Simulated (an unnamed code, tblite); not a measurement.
# The cluster MnO2+: rung by rung

How do method and basis change the picture of the cluster MnO2+ (singlet)?

The runs use the unnamed code, Gaussian basis; as each input shows.

Plan: GFN1-xTB, GFN2-xTB, PBE-D4/def2-TZVP, r2SCAN-D4/def2-TZVP, BHLYP-D4/def2-TZVP, r2SCANh-D4/def2-TZVP, HF/def2-TZVP, HSE06-D4/def2-TZVP, BLYP-D4/def2-TZVP, PBE-D4/def2-SVP, PBE0-D4/def2-SVP, CCSD(T)/def2-TZVPP, MP2/def2-TZVP.

2 further runs of the same task are left out: 1 that didn't finish, 1 set aside as unsound or not needed. Runs told in other sessions of the task aren't counted.

## Step 1: The structure

The geometry is that of the singlet, from an earlier relaxation (PBE0-D4/def2-TZVP). At that level it is the lowest of the isomers that a small search found.

3 atoms, charge 1, spin multiplicity 1.

Bond lengths: Mn1–O2 1.718 Å, Mn1–O3 1.718 Å, O2–O3 1.321 Å. Angles: O2–Mn1–O3 45.2°, Mn1–O2–O3 67.4°, Mn1–O3–O2 67.4°.

No spin-orbit coupling is included. The ion is computed in the gas phase, without counter-ions or solvent.

PBE0-D4/def2-TZVP was run before; its log isn't repeated, and its numbers join the tables.

## Step 2: GFN1-xTB

Tight binding, by tblite at 300 K electronic temperature and without a spin-polarisation term:

```python
tblite.interface.Calculator('GFN1-xTB', numbers, positions, charge=1, uhf=0).singlepoint()
```

Energy -298.1071 eV, HOMO -22.17 eV, LUMO -22.09 eV.

## Step 3: GFN2-xTB

Tight binding, by tblite at 300 K electronic temperature and without a spin-polarisation term:

```python
tblite.interface.Calculator('GFN2-xTB', numbers, positions, charge=1, uhf=0).singlepoint()
```

Energy -280.1059 eV, HOMO -17.51 eV, LUMO -17.45 eV.

## Step 4: PBE-D4/def2-TZVP

start.molden holds the orbitals of an earlier run on this state, given as this run's starting guess.

File in.yaml:

```yaml
crystal:
  periodic: [false, false, false]
  atoms:
    - {symbol: Mn, position_ang: [-0.586991, 0.707445, -0.522065]}
    - {symbol: O, position_ang: [0.842047, -0.076786, 0.019501]}
    - {symbol: O, position_ang: [-0.255056, -0.630659, 0.502565]}
basis:
  gaussian: {orbitals: def2-TZVP, initial_orbitals: start.molden}
total_charge: 1
hamiltonian: {xc: pbe, dispersion: d4}
scf: {omitted_lower_state_checks: [starts]}
output: {orbitals: {seedname: orbitals}}
```

The run is started by

```
> dft run in.yaml --threads 4 --pin off --events-out ev --progress --plain --max-ram 3916MiB
```

What it wrote:

```text
Functional definition: PBE
  name "PBE"
  cite "Perdew, Burke & Ernzerhof, Phys. Rev. Lett. 77, 3865 (1996) doi:10.1103/PhysRevLett.77.3865"
  parent pbe
  parameter kappa = 0.804
  parameter beta = 0.06672455060314922
  exchange = pbe_x(kappa = kappa, mu = beta*pi^2/3)
  correlation = pbe_c(beta = beta)
these checks for a lower state are left out or cut short: starts
744 factors; their error is unknown
mean field evaluation 1: about -35392.7560 eV, gradient 1.1e1 eV
mean field evaluation 2: about -35392.9690 eV, gradient 4.8e-1 eV
mean field evaluation 4: about -35392.9517 eV, gradient 2.8e-1 eV
mean field evaluation 8: about -35392.9518 eV, gradient 2.4e-5 eV
mean field evaluation 16: about -35392.9518 eV, gradient 8.1e-5 eV
mean field -35392.95175707 eV, -1300.6669868678 hartree, gradient 3.1e-6 eV, S^2 0.000000; 0 other end points of the search recorded, 0 dependent functions left out
reference -35392.95178806 eV, -1300.6669880068 hartree; 20, 20 occupied and 87, 87 virtual orbitals, 744 factors
Total energy: -35392.98769166 eV, -1300.6683074398 hartree
Checks for a lower state left out: starts
```

It took 0.7 s on 4 threads of Intel Xeon at 2.60GHz, shared host.

From the report: HOMO -12.02 eV, LUMO -12.05 eV. Doubts: an empty level lies below a filled one.

## Step 5: r2SCAN-D4/def2-TZVP

Changes to in.yaml since step 4:

```diff
@@ -9,3 +9,3 @@
 total_charge: 1
-hamiltonian: {xc: pbe, dispersion: d4}
+hamiltonian: {xc: r2scan, dispersion: d4}
 scf: {omitted_lower_state_checks: [starts]}
```

The command is unchanged.

What it wrote (excerpt; [...] marks lines left out):

```text
Functional definition: r2SCAN
  name "r2SCAN"
  cite "Furness, Kaplan, Ning, Perdew & Sun, J. Phys. Chem. Lett. 11, 8208 (2020) doi:10.1021/acs.jpclett.0c02405"
  cite "Furness, Kaplan, Ning, Perdew & Sun, J. Phys. Chem. Lett. 11, 9248 (2020) doi:10.1021/acs.jpclett.0c03077"
  parent r2scan
[...]
744 factors; their error is unknown
[...]
mean field -35400.06223262 eV, -1300.9282920247 hartree, gradient 5.1e-6 eV, S^2 0.000000; 0 other end points of the search recorded, 0 dependent functions left out
reference -35400.06224211 eV, -1300.9282923734 hartree; 20, 20 occupied and 87, 87 virtual orbitals, 744 factors
Total energy: -35400.06949776 eV, -1300.9285590137 hartree
Checks for a lower state left out: starts
```

Run time: 2.1 s. Hardware: 4 threads of Intel Xeon at 2.60GHz, shared host.

HOMO -12.57 eV, LUMO -11.71 eV.

## Step 6: BHLYP-D4/def2-TZVP

Changes to in.yaml since step 5:

```diff
@@ -9,4 +9,4 @@
 total_charge: 1
-hamiltonian: {xc: r2scan, dispersion: d4}
+hamiltonian: {xc: {name: BHLYP}, dispersion: d4}
 scf: {omitted_lower_state_checks: [starts]}
-output: {orbitals: {seedname: orbitals}}
+output: {forces: true, orbitals: {seedname: orbitals}}
```

Same command.

What it wrote (excerpt; [...] marks lines left out):

```text
Functional definition: BHLYP
  name "BHLYP"
  cite "Becke, J. Chem. Phys. 98, 1372 (1993) doi:10.1063/1.464304"
  cite "Becke, Phys. Rev. A 38, 3098 (1988) doi:10.1103/PhysRevA.38.3098"
  cite "Lee, Yang & Parr, Phys. Rev. B 37, 785 (1988) doi:10.1103/PhysRevB.37.785"
[...]
921 factors; their error is unknown
[...]
mean field -35397.90882793 eV, -1300.8491558622 hartree, gradient 1.2e-5 eV, S^2 0.000000; 0 other end points of the search recorded, 0 dependent functions left out
[...]
reference -35397.90895204 eV, -1300.8491604230 hartree; 20, 20 occupied and 87, 87 virtual orbitals, 921 factors
Total energy: -35397.95709231 eV, -1300.8509295452 hartree
Atom 0 at    -0.586991     0.707445    -0.522065 Å, force     0.154583    -0.186606     0.137719 eV/Å
Atom 1 at     0.842047    -0.076786     0.019501 Å, force     0.055066     0.159881    -0.126949 eV/Å
Atom 2 at    -0.255056    -0.630659     0.502565 Å, force    -0.209649     0.026725    -0.010770 eV/Å
Dipole moment:    -0.704366     0.848912    -0.626463 e Å
Checks for a lower state left out: starts
```

It took 1.8 s on 4 threads of Intel Xeon at 2.60GHz, shared host.

From the report: HOMO -15.68 eV, LUMO -9.06 eV.

## Step 7: r2SCANh-D4/def2-TZVP

Changes to in.yaml since step 6:

```diff
@@ -9,4 +9,4 @@
 total_charge: 1
-hamiltonian: {xc: {name: BHLYP}, dispersion: d4}
+hamiltonian: {xc: {name: r2SCANh}, dispersion: d4}
 scf: {omitted_lower_state_checks: [starts]}
-output: {forces: true, orbitals: {seedname: orbitals}}
+output: {orbitals: {seedname: orbitals}}
```

Same command.

What it wrote (excerpt; [...] marks lines left out):

```text
Functional definition: r2SCANh
  name "r2SCANh"
  cite "Bursch, Neugebauer, Ehlert & Grimme, J. Chem. Phys. 156, 134105 (2022) doi:10.1063/5.0086040"
  cite "Furness, Kaplan, Ning, Perdew & Sun, J. Phys. Chem. Lett. 11, 8208 (2020) doi:10.1021/acs.jpclett.0c02405"
  cite "Furness, Kaplan, Ning, Perdew & Sun, J. Phys. Chem. Lett. 11, 9248 (2020) doi:10.1021/acs.jpclett.0c03077"
  parent r2scan
[...]
769 factors; their error is unknown
[...]
mean field -35398.90909714 eV, -1300.8859150774 hartree, gradient 9.5e-6 eV, S^2 0.000000; 0 other end points of the search recorded, 0 dependent functions left out
reference -35398.90910596 eV, -1300.8859154018 hartree; 20, 20 occupied and 87, 87 virtual orbitals, 769 factors
Total energy: -35398.91698705 eV, -1300.8862050264 hartree
Checks for a lower state left out: starts
```

Wall time 2.4 s (4 threads of Intel Xeon at 2.60GHz, shared host).

From the report: HOMO -13.66 eV, LUMO -11.09 eV.

## Step 8: HF/def2-TZVP

Changes to in.yaml since step 7:

```diff
@@ -9,3 +9,3 @@
 total_charge: 1
-hamiltonian: {xc: {name: r2SCANh}, dispersion: d4}
+hamiltonian: {xc: hf}
 scf: {omitted_lower_state_checks: [starts]}
```

Same command.

What it wrote:

```text
Functional definition: HF
  name "HF"
  cite "Fock, Z. Phys. 61, 126 (1930) doi:10.1007/BF01340294"
  parent pbe
  exchange = exact_x
  correlation = 0
these checks for a lower state are left out or cut short: starts
997 factors; their error is unknown
mean field evaluation 1: about -35344.1139 eV, gradient 3.1e1 eV
mean field evaluation 2: about -35346.1257 eV, gradient 8.6e0 eV
mean field evaluation 4: about -35346.2627 eV, gradient 6.8e-3 eV
mean field evaluation 8: about -35346.6978 eV, gradient 1.9e-5 eV
mean field evaluation 16: about -35346.6978 eV, gradient 3.1e-5 eV
mean field -35346.69776261 eV, -1298.9671839237 hartree, gradient 3.1e-5 eV, S^2 0.000000; 0 other end points of the search recorded, 0 dependent functions left out
reference -35346.69776261 eV, -1298.9671839237 hartree; 20, 20 occupied and 87, 87 virtual orbitals, 997 factors
Total energy: -35346.69776261 eV, -1298.9671839237 hartree
Checks for a lower state left out: starts
```

It took 0.8 s on 4 threads of Intel Xeon at 2.60GHz, shared host.

Report: HOMO -17.94 eV, LUMO -6.51 eV.

## Step 9: HSE06-D4/def2-TZVP

Changes to in.yaml since step 8:

```diff
@@ -9,3 +9,3 @@
 total_charge: 1
-hamiltonian: {xc: hf}
+hamiltonian: {xc: hse06, dispersion: d4}
 scf: {omitted_lower_state_checks: [starts]}
```

Same command.

What it wrote (excerpt; [...] marks lines left out):

```text
Functional definition: HSE06
  name "HSE06"
  cite "Heyd, Scuseria & Ernzerhof, J. Chem. Phys. 118, 8207 (2003) doi:10.1063/1.1564060"
  cite "Krukau, Vydrov, Izmaylov & Scuseria, J. Chem. Phys. 125, 224106 (2006) doi:10.1063/1.2404663"
  cite "Heyd & Scuseria, J. Chem. Phys. 120, 7274 (2004) doi:10.1063/1.1668634"
  cite "Ernzerhof & Perdew, J. Chem. Phys. 109, 3313 (1998) doi:10.1063/1.476928"
  cite "Perdew, Burke & Ernzerhof, Phys. Rev. Lett. 77, 3865 (1996) doi:10.1103/PhysRevLett.77.3865"
  parent pbe
[...]
  # The whole range is PBE's own exchange, as in plane waves. The composition of these papers is wPBEh.
[...]
812 factors; their error is unknown
53 factors; integrals over basis functions are off by at most 1.2e-6 eV
[...]
mean field -35391.39788595 eV, -1300.6098831577 hartree, gradient 8.7e-6 eV, S^2 0.000000; 0 other end points of the search recorded, 0 dependent functions left out
reference -35391.39791761 eV, -1300.6098843211 hartree; 20, 20 occupied and 87, 87 virtual orbitals, 812 factors
Total energy: -35391.42543428 eV, -1300.6108955400 hartree
Checks for a lower state left out: starts
```

Run time: 1.6 s. Hardware: 4 threads of Intel Xeon at 2.60GHz, shared host.

From the report: HOMO -14.14 eV, LUMO -10.80 eV.

## Step 10: BLYP-D4/def2-TZVP

Changes to in.yaml since step 9:

```diff
@@ -9,3 +9,3 @@
 total_charge: 1
-hamiltonian: {xc: hse06, dispersion: d4}
+hamiltonian: {xc: {name: BLYP}, dispersion: d4}
 scf: {omitted_lower_state_checks: [starts]}
```

The command is unchanged.

What it wrote (excerpt; [...] marks lines left out):

```text
Functional definition: BLYP
  name "BLYP"
  cite "Becke, Phys. Rev. A 38, 3098 (1988) doi:10.1103/PhysRevA.38.3098"
  cite "Lee, Yang & Parr, Phys. Rev. B 37, 785 (1988) doi:10.1103/PhysRevB.37.785"
[...]
744 factors; their error is unknown
[...]
mean field -35404.65269930 eV, -1301.0969885639 hartree, gradient 7.5e-6 eV, S^2 0.000000; 0 other end points of the search recorded, 0 dependent functions left out
reference -35404.65294628 eV, -1301.0969976401 hartree; 20, 20 occupied and 87, 87 virtual orbitals, 744 factors
Total energy: -35404.73497896 eV, -1301.1000122856 hartree
Checks for a lower state left out: starts
```

It took 1.2 s on 4 threads of Intel Xeon at 2.60GHz, shared host.

From the report: HOMO -12.11 eV, LUMO -12.02 eV.

## Step 11: PBE-D4/def2-SVP

Changes to in.yaml since step 10:

```diff
@@ -7,5 +7,5 @@
 basis:
-  gaussian: {orbitals: def2-TZVP, initial_orbitals: start.molden}
+  gaussian: {orbitals: def2-SVP, initial_orbitals: start.molden}
 total_charge: 1
-hamiltonian: {xc: {name: BLYP}, dispersion: d4}
+hamiltonian: {xc: pbe, dispersion: d4}
 scf: {omitted_lower_state_checks: [starts]}
```

Same command.

What it wrote:

```text
Functional definition: PBE
  name "PBE"
  cite "Perdew, Burke & Ernzerhof, Phys. Rev. Lett. 77, 3865 (1996) doi:10.1103/PhysRevLett.77.3865"
  parent pbe
  parameter kappa = 0.804
  parameter beta = 0.06672455060314922
  exchange = pbe_x(kappa = kappa, mu = beta*pi^2/3)
  correlation = pbe_c(beta = beta)
these checks for a lower state are left out or cut short: starts
713 factors; their error is unknown
mean field evaluation 1: about -35383.1179 eV, gradient 1.3e1 eV
mean field evaluation 2: about -35383.4427 eV, gradient 6.2e-1 eV
mean field evaluation 4: about -35383.3851 eV, gradient 3.3e-1 eV
mean field evaluation 8: about -35383.3853 eV, gradient 1.3e-5 eV
mean field evaluation 16: about -35383.3853 eV, gradient 5.9e-4 eV
mean field -35383.38526674 eV, -1300.3154248328 hartree, gradient 2.1e-6 eV, S^2 0.000000; 0 other end points of the search recorded, 0 dependent functions left out
reference -35383.38533796 eV, -1300.3154274499 hartree; 20, 20 occupied and 39, 39 virtual orbitals, 713 factors
Total energy: -35383.42124156 eV, -1300.3167468830 hartree
Checks for a lower state left out: starts
```

Run time: 0.8 s. Hardware: 4 threads of Intel Xeon at 2.60GHz, shared host.

Report: HOMO -11.67 eV, LUMO -11.82 eV. Doubts: an empty level lies below a filled one.

## Step 12: PBE0-D4/def2-SVP

Changes to in.yaml since step 11:

```diff
@@ -9,3 +9,3 @@
 total_charge: 1
-hamiltonian: {xc: pbe, dispersion: d4}
+hamiltonian: {xc: pbe0, dispersion: d4}
 scf: {omitted_lower_state_checks: [starts]}
```

Same command.

What it wrote (excerpt; [...] marks lines left out):

```text
Functional definition: PBE0
  name "PBE0"
  cite "Adamo & Barone, J. Chem. Phys. 110, 6158 (1999) doi:10.1063/1.478522"
  cite "Perdew, Burke & Ernzerhof, Phys. Rev. Lett. 77, 3865 (1996) doi:10.1103/PhysRevLett.77.3865"
  parent pbe
[...]
612 factors; integrals over basis functions are off by at most 6.4e-4 eV
[...]
mean field -35382.23705486 eV, -1300.2732288246 hartree, gradient 1.4e-5 eV, S^2 0.000000; 0 other end points of the search recorded, 0 dependent functions left out
reference -35382.23710685 eV, -1300.2732307349 hartree; 20, 20 occupied and 39, 39 virtual orbitals, 612 factors
Total energy: -35382.26658546 eV, -1300.2743140539 hartree
Checks for a lower state left out: starts
```

Run time: 0.65 s. Hardware: 4 threads of Intel Xeon at 2.60GHz, shared host.

Report: HOMO -14.44 eV, LUMO -10.35 eV.

## Step 13: CCSD(T)/def2-TZVPP

Changes to in.yaml since step 12:

```diff
@@ -7,5 +7,5 @@
 basis:
-  gaussian: {orbitals: def2-SVP, initial_orbitals: start.molden}
+  gaussian: {orbitals: def2-TZVPP, initial_orbitals: start.molden}
 total_charge: 1
-hamiltonian: {xc: pbe0, dispersion: d4}
+correlation: {method: ccsd_t}
 scf: {omitted_lower_state_checks: [starts]}
```

The command is unchanged.

What it wrote (excerpt; [...] marks lines left out):

```text
Functional definition: HF
  name "HF"
  cite "Fock, Z. Phys. 61, 126 (1930) doi:10.1007/BF01340294"
  parent pbe
[...]
875 factors; integrals over basis functions are off by at most 1.1e-3 eV
[...]
mean field -35346.81574506 eV, -1298.9715196988 hartree, gradient 2.2e-6 eV, S^2 0.000000; 0 other end points of the search recorded, 0 dependent functions left out; unrestricted orbitals would lower it
[...]
unrestricted determinant -35350.34311441 eV, -1299.1011481313 hartree, S^2 2.6536
7 core orbitals not correlated: weight in the atoms' cores, before any rotation towards them, 1.000 or more for the frozen orbitals, at most 0.000 for the correlated occupied ones
reference -35346.81574506 eV, -1298.9715196988 hartree; 13, 13 occupied and 106, 106 virtual orbitals, 875 factors
second order -28.67017494 eV of doubles, -0.00000000 eV of singles
cycle   1  -25.79673962 eV  change     2.9e0 eV  update   3.0e-1
[...]
cycle  25  -28.27553922 eV  change    1.5e-5 eV  update   5.9e-6
perturbative correction -1.92409048 eV, -0.0707090208 hartree
WARN: the results are in doubt because among natural orbitals full CI differs from the method by -0.137 eV
Total energy: -35377.01537476 eV, -1300.0813356200 hartree
In doubt: among natural orbitals full CI differs from the method by -0.137 eV
Checks for a lower state left out: starts
```

It took 16 s on 4 threads of Intel Xeon at 2.60GHz, shared host; peak memory 0.55 GiB.

Report: Hartree-Fock HOMO -17.93 eV, LUMO -6.59 eV; T1 0.092. Doubts: state flagged by the program, large T1 diagnostic, restricted state is unstable towards broken spin symmetry.

## Step 14: MP2/def2-TZVP

Changes to in.yaml since step 13:

```diff
@@ -7,5 +7,5 @@
 basis:
-  gaussian: {orbitals: def2-TZVPP, initial_orbitals: start.molden}
+  gaussian: {orbitals: def2-TZVP, initial_orbitals: start.molden}
 total_charge: 1
-correlation: {method: ccsd_t}
+correlation: {method: mp2}
 scf: {omitted_lower_state_checks: [starts]}
```

Launched as before.

What it wrote (excerpt; [...] marks lines left out):

```text
Functional definition: HF
  name "HF"
  cite "Fock, Z. Phys. 61, 126 (1930) doi:10.1007/BF01340294"
  parent pbe
[...]
838 factors; integrals over basis functions are off by at most 1.1e-3 eV
[...]
mean field -35346.69808632 eV, -1298.9671958196 hartree, gradient 9.6e-6 eV, S^2 0.000000; 0 other end points of the search recorded, 0 dependent functions left out; unrestricted orbitals would lower it
[...]
unrestricted determinant -35350.12456054 eV, -1299.0931164248 hartree, S^2 2.6190
7 core orbitals not correlated: weight in the atoms' cores, before any rotation towards them, 1.000 or more for the frozen orbitals, at most 0.000 for the correlated occupied ones
reference -35346.69808632 eV, -1298.9671958196 hartree; 13, 13 occupied and 87, 87 virtual orbitals, 838 factors
second order -26.08618045 eV of doubles, -0.00000000 eV of singles
Total energy: -35372.78426676 eV, -1299.9258452692 hartree
Checks for a lower state left out: starts
```

Run time: 2.8 s. Hardware: 4 threads of Intel Xeon at 2.60GHz, shared host.

From the report: Hartree-Fock HOMO -17.94 eV, LUMO -6.51 eV. Doubts: restricted state is unstable towards broken spin symmetry.

## Step 15: Comparison

```
               level  functions  HOMO (eV)  LUMO (eV)  gap (eV)    time
        HF/def2-TZVP        107     -17.94      -6.51     11.44   0.8 s
     PBE-D4/def2-SVP         59     -11.67     -11.82     -0.15   0.8 s
    PBE-D4/def2-TZVP        107     -12.02     -12.05     -0.03   0.7 s
   BLYP-D4/def2-TZVP        107     -12.11     -12.02      0.09   1.2 s
 r2SCAN-D4/def2-TZVP        107     -12.57     -11.71      0.86   2.1 s
r2SCANh-D4/def2-TZVP        107     -13.66     -11.09      2.57   2.4 s
    PBE0-D4/def2-SVP         59     -14.44     -10.35      4.09  0.65 s
   PBE0-D4/def2-TZVP        107     -14.55     -10.41      4.14     2 s
  HSE06-D4/def2-TZVP        107     -14.14     -10.80      3.33   1.6 s
  BHLYP-D4/def2-TZVP        107     -15.68      -9.06      6.62   1.8 s
```

Energy pieces by basis (eV):

```
     basis           HF  MP2 correlation  CCSD correlation      (T)              total
def2-TZVPP  -35346.8157         -28.6702          -28.2755  -1.9241        -35377.0154
 def2-TZVP  -35346.6981         -26.0862                             -35372.7843 (MP2)
```

## Step 16: What came out

| quantity | value |
| --- | --- |
| gap in def2-TZVP, named functionals and Hartree-Fock, smallest and largest | 0.09 eV (BLYP-D4), 11.44 eV (HF) |
| correlation energy, CCSD(T)/def2-TZVPP | -30.20 eV |
| correlation energy, MP2/def2-TZVP | -26.09 eV |
| PBE0 total energy, smallest basis above largest | 9.50 eV (def2-SVP, def2-TZVP) |

What this shows: Over the named functionals and Hartree-Fock in def2-TZVP the gap runs from 0.09 eV (BLYP-D4) to 11.44 eV (HF); exact exchange widens it. PBE-D4 leaves an empty level below a filled one, so this occupation isn't an aufbau state there; left out of the range. Notes on CCSD(T)/def2-TZVPP and its Hartree-Fock reference, which MP2 shares: large T1 diagnostic, restricted state is unstable towards broken spin symmetry, state flagged by the program.

The slowest run with a step of its own, CCSD(T)/def2-TZVPP, took 16 s; the quickest functional in def2-TZVP took 0.7 s (shared host).
